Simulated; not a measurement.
According to r²SCAN (plane waves, PAW), LaPd₃ in the Cu3Au type structure (Pm-3m) relaxes to a = 4.201 Å. Pd has 12 nearest neighbours from 2.97 Å (cuboctahedral). Against the elements it lies at -0.83 eV/atom, with no fitted shifts.

Electronic character: metallic (no gap).

Measured, for comparison: ΔH_f (eV/atom) -0.80 [room temperature; 298 K; as given in Amanda Wang, Ryan Kingsbury, Matthew McDermott et al., Scientific Reports (2021), doi:10.1038/s41598-021-94550-5] against -0.83. The calculation is for a static lattice.

The first step of the workflow began from a Materials Project structure, measured or hypothetical; the Crystallography Open Database files this formula in space group No. 221, but the cells were not matched. Whether it is the stable phase at ambient conditions was not checked. The r²SCAN relaxation kept the symmetry of its start; whether a distortion lowers the energy is not shown. No spin polarisation was allowed. The references are the lowest solids computed at this level, not always the standard phases. Scalar-relativistic: spin–orbit coupling is off unless named, which matters more the heavier the elements.

Potentials: the later of the program's two PAW sets.
